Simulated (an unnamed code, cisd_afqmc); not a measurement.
System: HS, charge 0, doublet. HS (SMILES [SH], doublet).
B3LYP-D3(BJ)/def2-TZVP minimum from the unnamed code:
```xyz
2

S      0.0000     0.0000    -0.0793
H      0.0000     0.0000     1.2681
```
Charge 0, spin multiplicity 2.

Wanted: enthalpy of formation at 298 K (by atomisation, with harmonic B3LYP-D3(BJ) thermal terms and the atoms' measured values of the G2/97 table; no spin-orbit terms), in kcal/mol. Open shells are spin-unrestricted; no spin-orbit coupling. Correlated methods leave the cores frozen. Rows without X2C or -DK are non-relativistic. The Monte Carlo rows (phaseless AFQMC, CISD trial, step 0.005/hartree) carry one-sigma bars that omit the constraint's bias. Outlying blocks are dropped, and bars are widened where a walk drifts. Over all cases where full CI ran beside it in this data, AFQMC minus full CI had a median of +0.1 mEh and passed +0.4 mEh in a tenth of the cases. CBS(X,Y): correlation extrapolated as X^-3, Hartree-Fock from the larger set (Q,5: extrapolated as (X+1)exp(-9√X)). A bracket is a step between two methods taken in the basis named. Functionals run without relativity, which enters their misses. Double hybrids freeze cores in their MP2 part. 'core' is core correlation in cc-pwCVTZ (1s frozen past Ne), 'X2C' scalar relativity in cc-pVTZ-DK, both at CCSD(T). Full CI freezes restricted core orbitals, also for open shells; the composite that ends in it estimates full CI at the basis-set limit. Where a partner has so few electrons that a lower coupled-cluster level is exact, that level stands in.

Measured: 34.2 kcal/mol, 143.1 kJ/mol (G2/97 table in ASE (Curtiss et al.)); the calculations lack spin-orbit terms: the sulfur atom's would raise the computed values, but that of the ²Π radical itself would lower them by nearly as much.

```json
[
 {"level": "HF/cc-pV(5+d)Z", "program": "unnamed code", "enthalpy of formation at 298 K (kcal/mol)": "60.0", "error against that value": "25.8"},
 {"level": "CAM-B3LYP/def2-TZVPD", "program": "unnamed code", "enthalpy of formation at 298 K (kcal/mol)": "33.2", "error against that value": "-1.0"},
 {"level": "wB97M-V/def2-TZVPD", "program": "unnamed code", "enthalpy of formation at 298 K (kcal/mol)": "32.5", "error against that value": "-1.7"},
 {"level": "B2GP-PLYP/def2-TZVPD", "program": "unnamed code", "enthalpy of formation at 298 K (kcal/mol)": "36.0", "error against that value": "1.8"},
 {"level": "CCSD/aug-cc-pV(D+d)Z", "program": "unnamed code", "enthalpy of formation at 298 K (kcal/mol)": "40.6", "error against that value": "6.4"},
 {"level": "CCSD/CBS(cc-pV(Q+d)Z,cc-pV(5+d)Z)", "program": "unnamed code", "enthalpy of formation at 298 K (kcal/mol)": "34.7", "error against that value": "0.5"},
 {"level": "CCSD(T)/CBS(cc-pV(T+d)Z,cc-pV(Q+d)Z)", "program": "unnamed code", "enthalpy of formation at 298 K (kcal/mol)": "33.4", "error against that value": "-0.8"},
 {"level": "CCSDT(Q)/cc-pV(D+d)Z", "program": "unnamed code", "enthalpy of formation at 298 K (kcal/mol)": "41.6", "error against that value": "7.4"},
 {"level": "CCSDT(Q)/aug-cc-pV(T+d)Z", "program": "unnamed code", "enthalpy of formation at 298 K (kcal/mol)": "35.6", "error against that value": "1.4"},
 {"level": "AFQMC/CISD/cc-pV(D+d)Z", "program": "cisd_afqmc", "enthalpy of formation at 298 K (kcal/mol)": "41.6 ± 0.1", "error against that value": "7.4"},
 {"level": "FCI/cc-pV(D+d)Z", "program": "unnamed code", "enthalpy of formation at 298 K (kcal/mol)": "41.6", "error against that value": "7.4"},
 {"level": "CCSD(T)/CBS(cc-pV(Q+d)Z,cc-pV(5+d)Z) + [AFQMC/CISD - CCSD(T)]/cc-pV(Q+d)Z + core + X2C", "program": "unnamed code + cisd_afqmc", "enthalpy of formation at 298 K (kcal/mol)": "33.3 ± 0.2", "error against that value": "-0.9"},
 {"level": "CCSD(T)/CBS(cc-pV(Q+d)Z,cc-pV(5+d)Z) + [CCSDT(Q) - CCSD(T)]/cc-pV(Q+d)Z + [CCSDTQ - CCSDT(Q)]/cc-pV(T+d)Z + core + X2C", "program": "unnamed code", "enthalpy of formation at 298 K (kcal/mol)": "33.5", "error against that value": "-0.7"},
 {"level": "CCSD(T)/CBS(cc-pV(Q+d)Z,cc-pV(5+d)Z) + [CCSDT(Q) - CCSD(T)]/cc-pV(5+d)Z + [FCI - CCSDT(Q)]/cc-pV(D+d)Z + core + X2C", "program": "unnamed code", "enthalpy of formation at 298 K (kcal/mol)": "33.5", "error against that value": "-0.7"}
]
```
